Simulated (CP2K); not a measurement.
# PBE/TZV2P-MOLOPT-PBE-GTH (core potential) run of C2H3F (SMILES C=CF)

Aim: the vertical singlet–triplet gap of C2H3F at PBE/TZV2P-MOLOPT-PBE-GTH (core potential), from 2 runs. 

Program for the calculation: CP2K 2026.2.

**What was measured.**

NIST CCCBDB quotes, for the gas: dipole moment 1.43 D.

How close the calculation comes is told below.

**1. The system as given**

C2H3F has 6 atoms, charge 0, and is taken as a singlet. SMILES: `C=CF`. Geometry: relaxed at PBE0-D4/def2-TZVP.

Bond lengths: C1–C2 1.316 Å, C2–F3 1.336 Å, C1–H4 1.082 Å, C1–H5 1.081 Å, C2–H6 1.084 Å. Angles: C1–C2–F3 122.3°, C1–C2–H6 125.7°, F3–C2–H6 112.0°, C2–C1–H4 121.6°, C2–C1–H5 119.2°, H4–C1–H5 119.2°.

**2. A single-point energy at PBE/TZV2P-MOLOPT-PBE-GTH (core potential)**

mol.inp reads:

```
&GLOBAL
    PROJECT_NAME mol
    RUN_TYPE ENERGY
    PRINT_LEVEL MEDIUM
&END
&FORCE_EVAL
    METHOD Quickstep
    &DFT
        BASIS_SET_FILE_NAME BASIS_MOLOPT_UZH
        POTENTIAL_FILE_NAME POTENTIAL_UZH
        CHARGE 0
        MULTIPLICITY 1
        &QS
            METHOD GPW
            EPS_DEFAULT 1.0E-10
        &END
        &MGRID
            CUTOFF 400
            REL_CUTOFF 50
            NGRIDS 4
        &END
        &POISSON
            PERIODIC NONE
            POISSON_SOLVER MULTIPOLE
        &END
        &SCF
            SCF_GUESS ATOMIC
            EPS_SCF 1.0E-06
            MAX_SCF 80
            ADDED_MOS 5
            &DIAGONALIZATION
                ALGORITHM STANDARD
            &END
            &MIXING
                METHOD DIRECT_P_MIXING
                ALPHA 0.4
            &END
        &END
        &XC
            &XC_FUNCTIONAL PBE
            &END
        &END
        &PRINT
            &MOMENTS
                PERIODIC F
                REFERENCE COM
                MAX_MOMENT 1
            &END
            &MO ON
                ENERGIES T
                OCCUPATION_NUMBERS T
                NDIGITS 6
                &EACH
                    QS_SCF 0
                &END
                ADD_LAST NUMERIC
            &END
            &HIRSHFELD OFF
            &END
        &END
    &END
    &SUBSYS
        &CELL
            ABC [angstrom] 9.1 9.2 8.6
            PERIODIC NONE
        &END
        &COORD
            C     -0.536200     0.076400    -0.442800
            C      0.490000    -0.016300     0.376600
            F      0.966200    -1.192400     0.795500
            H     -1.043900    -0.803300    -0.816600
            H     -0.880200     1.054100    -0.749700
            H      1.046100     0.817400     0.790700
        &END
        &TOPOLOGY
            &CENTER_COORDINATES
            &END
        &END
        &KIND C
            BASIS_SET TZV2P-MOLOPT-PBE-GTH-q4
            POTENTIAL GTH-PBE-q4
        &END
        &KIND F
            BASIS_SET TZV2P-MOLOPT-PBE-GTH-q7
            POTENTIAL GTH-PBE-q7
        &END
        &KIND H
            BASIS_SET TZV2P-MOLOPT-PBE-GTH-q1
            POTENTIAL GTH-PBE-q1
        &END
    &END
&END
```

On the command line:

```bash
$ OMP_NUM_THREADS=1 cp2k.psmp -i mol.inp > mol.out 2>&1
```

Output:

```text
CP2K| version string:                                       CP2K version 2026.2
[...]
 GLOBAL| Method name                                                        CP2K
[...]
 GLOBAL| Run type                                                         ENERGY
[...]
 DFT| Spin restricted Kohn-Sham (RKS) calculation                            RKS
 DFT| Multiplicity                                                             1
[...]
 DFT| Charge                                                                   0
[...]
 FUNCTIONAL| PBE:
 QS| Method:                                                                 GPW
[...]
 QS| Density cutoff [a.u.]:                                                200.0
[...]
 QS| Relative density cutoff [a.u.]:                                        25.0
[...]
                             - Atoms:                                          6
[...]
                             - Spherical basis functions:                    129
[...]
 Number of electrons:                                                         18
[...]
     1 P_Mix/Diag. 0.40E+00    0.9     0.74928041       -37.0757362822 -3.71E+01
[...]
    15 DIIS/Diag.  0.55E-06    1.0     0.00000028       -37.3700239934 -1.46E-12
  *** SCF run converged in    15 steps ***
[...]
  Overlap energy of the core charge distribution:               0.00000249311509
  Self energy of the core charge distribution:                -95.23562196959831
  Core Hamiltonian energy:                                     27.95826848128008
  Hartree energy:                                              39.09248987765895
  Exchange-correlation energy:                                 -9.18516287585649
  Total energy:                                               -37.37002399340069
[...]
                     Mulliken Population Analysis
 #  Atom  Element  Kind  Atomic population                           Net charge
       1     C        1          3.995534                              0.004466
       2     C        1          3.692260                              0.307740
       3     F        2          7.275189                             -0.275189
       4     H        3          1.003952                             -0.003952
       5     H        3          1.019720                             -0.019720
       6     H        3          1.013344                             -0.013344
 # Total charge                             18.000000                  0.000000
[...]
  Dipole moment [Debye]
    X= -0.3921330E+00 Y=  0.1135813E+01 Z= -0.3504079E+00  Total=      1.2516489
 ENERGY| Total FORCE_EVAL ( QS ) energy [hartree]            -37.370023993400693
[...]
```

It took 16 s on 1 thread of Arm Neoverse V1, shared host; peak memory 0.66 GiB.

**3. The triplet, same level**

gas.inp reads:

```
&global
   project_name gas
   run_type ENERGY
   print_level MEDIUM
&end global

&force_eval
   method QS
   &dft
      basis_set_file_name BASIS_MOLOPT_UZH
      potential_file_name POTENTIAL_UZH
      charge 0
      multiplicity 3
      unrestricted_kohn_sham T
      # Quickstep
      &qs
         method GPW
         eps_default 1.0E-10
      &end qs
      # real-space grids
      &mgrid
         cutoff 400
         rel_cutoff 50
         ngrids 4
      &end mgrid
      # cluster boundary conditions
      &poisson
         periodic NONE
         poisson_solver MULTIPOLE
      &end poisson
      &scf
         scf_guess ATOMIC
         eps_scf 1.0E-06
         max_scf 30
         &ot ON
            minimizer DIIS
            preconditioner FULL_ALL
         &end ot
         &outer_scf
            eps_scf 1.0E-06
            max_scf 10
         &end outer_scf
      &end scf
      &xc
         &xc_functional PBE
         &end xc_functional
      &end xc
      &print
         &moments
            periodic F
            reference COM
            max_moment 1
         &end moments
         &mo_cubes
            nlumo 5
            nhomo -1
            write_cube F
         &end mo_cubes
         &hirshfeld OFF
         &end hirshfeld
      &end print
   &end dft
   &subsys
      &cell
         abc [angstrom] 9.1 9.2 8.6
         periodic NONE
      &end cell
      &coord
         C     -0.536200     0.076400    -0.442800
         C      0.490000    -0.016300     0.376600
         F      0.966200    -1.192400     0.795500
         H     -1.043900    -0.803300    -0.816600
         H     -0.880200     1.054100    -0.749700
         H      1.046100     0.817400     0.790700
      &end coord
      &topology
         &center_coordinates
         &end center_coordinates
      &end topology
      &kind C
         basis_set TZV2P-MOLOPT-PBE-GTH-q4
         potential GTH-PBE-q4
      &end kind
      &kind F
         basis_set TZV2P-MOLOPT-PBE-GTH-q7
         potential GTH-PBE-q7
      &end kind
      &kind H
         basis_set TZV2P-MOLOPT-PBE-GTH-q1
         potential GTH-PBE-q1
      &end kind
   &end subsys
&end force_eval
```

On the command line:

```bash
$ OMP_NUM_THREADS=1 cp2k.psmp -i gas.inp -o gas.out
```

Output (excerpt; [...] marks lines left out):

```text
CP2K| version string:                                       CP2K version 2026.2
[...]
 GLOBAL| Method name                                                        CP2K
[...]
 GLOBAL| Run type                                                         ENERGY
[...]
 DFT| Spin unrestricted (spin-polarized) Kohn-Sham calculation               UKS
 DFT| Multiplicity                                                             3
[...]
 DFT| Charge                                                                   0
[...]
 FUNCTIONAL| PBE:
 QS| Method:                                                                 GPW
[...]
 QS| Density cutoff [a.u.]:                                                200.0
[...]
 QS| Relative density cutoff [a.u.]:                                        25.0
[...]
                             - Atoms:                                          6
[...]
                             - Spherical basis functions:                    129
[...]
 Number of electrons:                                                         10
[...]
     1 OT DIIS     0.15E+00    1.5     0.07633623       -35.2026087728 -3.52E+01
[...]
    28 OT DIIS     0.15E+00    1.6     0.00000077       -37.2078984747 -6.70E-10
  *** SCF run converged in    28 steps ***
[...]
  Overlap energy of the core charge distribution:               0.00000249311509
  Self energy of the core charge distribution:                -95.23562196959831
  Core Hamiltonian energy:                                     28.25593343334891
  Hartree energy:                                              39.01089230826101
  Exchange-correlation energy:                                 -9.23910473985595
  Total energy:                                               -37.20789847472925
[...]
                     Mulliken Population Analysis
 #  Atom  Element  Kind  Atomic population (alpha,beta) Net charge  Spin moment
       1     C        1         2.525100     1.456619     0.018281     1.068481
       2     C        1         2.297897     1.364182     0.337921     0.933716
       3     F        2         3.691485     3.580467    -0.271953     0.111018
       4     H        3         0.490076     0.525106    -0.015181    -0.035030
[...]
  Dipole moment [Debye]
    X= -0.4760764E+00 Y=  0.9972104E+00 Z= -0.4131312E+00  Total=      1.1797266
[...]
 HOMO - LUMO gap [eV] :    3.653109
 ENERGY| Total FORCE_EVAL ( QS ) energy [hartree]            -37.207898474729248
[...]
```

Wall time 50 s (1 thread of Arm Neoverse V1, shared host); peak memory 0.82 GiB.

**4. What came out**

At PBE/TZV2P-MOLOPT-PBE-GTH (core potential):

| quantity | value |
| --- | --- |
| singlet: total energy | -37.37002 Eh |
| singlet: dipole moment | 1.25 D |
| singlet: HOMO energy | -6.49 eV |
| singlet: LUMO energy | -0.79 eV |
| singlet: HOMO–LUMO gap | 5.70 eV |
| triplet: total energy | -37.20790 Eh |
| triplet: dipole moment | 1.18 D |
| triplet: HOMO energy (highest over α and β) | -2.08 eV |
| triplet: ⟨S²⟩ | 2.007 |
| vertical energy of the triplet above the singlet | 4.412 eV |

**Reading.** At this shape the triplet lies 4.41 eV (426 kJ/mol) above the singlet. At PBE/TZV2P-MOLOPT-PBE-GTH: The measured dipole moment is 1.43 D (NIST CCCBDB); the computed value is 0.18 D (12 %) too low.
